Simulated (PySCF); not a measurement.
# SVWN5/cc-pVDZ run of C2H3Cl (SMILES C=CCl)

What is the vertical ionisation energy of C2H3Cl at SVWN5/cc-pVDZ? Input form: a Python script.

The results are computed with PySCF 2.14.0.

9 further runs of the same task are left out: 6 that didn't finish, 3 set aside as unsound or not needed.

**What was measured.**

From NIST CCCBDB, for the gas: dipole moment 1.45 D.

The runs below are set against these values where they give the same quantity.

## Step 1: Starting point

The species is C2H3Cl (6 atoms), meant as a singlet with charge 0. As SMILES, `C=CCl`. Geometry: relaxed at PBE0-D4/def2-TZVP.

Bond lengths: C1–C2 1.320 Å, C2–Cl3 1.721 Å, C1–H4 1.083 Å, C1–H5 1.083 Å, C2–H6 1.083 Å. Angles: C1–C2–Cl3 123.5°, C1–C2–H6 123.6°, Cl3–C2–H6 112.9°, C2–C1–H4 122.1°, C2–C1–H5 119.4°, H4–C1–H5 118.4°.

## Step 2: A single-point energy at SVWN5/cc-pVDZ

The input, input.py:

```python
# C=CCl
from pyscf import gto, dft

mol = gto.M(
    atom='''
C     -0.461860     0.202020    -0.539180
C      0.378470    -0.011560     0.455830
Cl     0.897380    -1.579540     0.939640
H     -0.883050    -0.607730    -1.121290
H     -0.744690     1.217510    -0.788270
H      0.813760     0.779300     1.053260
''',
    verbose=4,
    max_memory=40,
    basis='cc-pvdz',
    charge=0,
)

myscf = dft.RKS(mol, xc='svwn')
myscf.max_cycle = 60
myscf.direct_scf_tol = 1e-08
myscf.conv_tol = 1e-08
myscf.grids.level = 4
myscf.kernel()

e_final = myscf.e_tot
print('E = %.10f Eh' % e_final)
```

The run is started by

```sh
$ OMP_NUM_THREADS=1 python input.py
```

The log of the run:

```text
PySCF version 2.14.0

[... 78 lines left out ...]
converged SCF energy = -535.96727830322
E = -535.9672783032 Eh
```

Wall time 8.1 s (1 thread of Arm Neoverse V1, shared host); peak memory 0.12 GiB.

## Step 3: The doublet cation, same level

The input, job.py:

```python
from pyscf import gto, dft

molecule = gto.Mole()
molecule.atom = '''
C       -0.461860       0.202020      -0.539180
C        0.378470      -0.011560       0.455830
Cl       0.897380      -1.579540       0.939640
H       -0.883050      -0.607730      -1.121290
H       -0.744690       1.217510      -0.788270
H        0.813760       0.779300       1.053260
'''
molecule.verbose = 3
molecule.charge = 1
molecule.max_memory = 40
molecule.spin = 1
molecule.basis = 'cc-pvdz'
molecule.build()

mf = dft.UKS(molecule, xc='svwn')
mf.max_cycle = 60
mf.direct_scf_tol = 1e-08
mf.grids.level = 4
mf.conv_tol = 1e-08
mf.kernel()

energy = mf.e_tot
print('E = %.10f Eh' % energy)
```

The run is started by

```sh
$ OMP_NUM_THREADS=1 python job.py
```

The log of the run:

```text
converged SCF energy = -535.59937861891  <S^2> = 0.75128668  2S+1 = 2.0012863
E = -535.5993786189 Eh
```

Wall time 34 s (1 thread of Arm Neoverse V1, shared host); peak memory 0.12 GiB.

## Step 4: Outcome

At SVWN5/cc-pVDZ:

| quantity | value |
| --- | --- |
| singlet C2H3Cl: total energy | -535.96728 Eh |
| singlet C2H3Cl: dipole moment | 1.28 D |
| singlet C2H3Cl: HOMO energy | -6.37 eV |
| singlet C2H3Cl: LUMO energy | -1.18 eV |
| singlet C2H3Cl: HOMO–LUMO gap | 5.19 eV |
| doublet cation: total energy | -535.59938 Eh |
| doublet cation: HOMO energy (highest over α and β) | -14.50 eV |
| doublet cation: LUMO energy (lowest over α and β) | -13.67 eV |
| doublet cation: ⟨S²⟩ | 0.751 |
| vertical ionisation energy (to the doublet cation) | 10.011 eV |

What this shows: Removing an electron at fixed nuclei costs 10.01 eV (966 kJ/mol). The negative HOMO energy of the first species, 6.37 eV, lies 3.64 eV below that difference. At SVWN5/cc-pVDZ: The measured dipole moment is 1.45 D (NIST CCCBDB); the computed value is 0.17 D (12 %) too low. Mulliken charges (doublet cation) run from -0.09 on C2 to +0.37 on Cl3; they depend strongly on the basis.
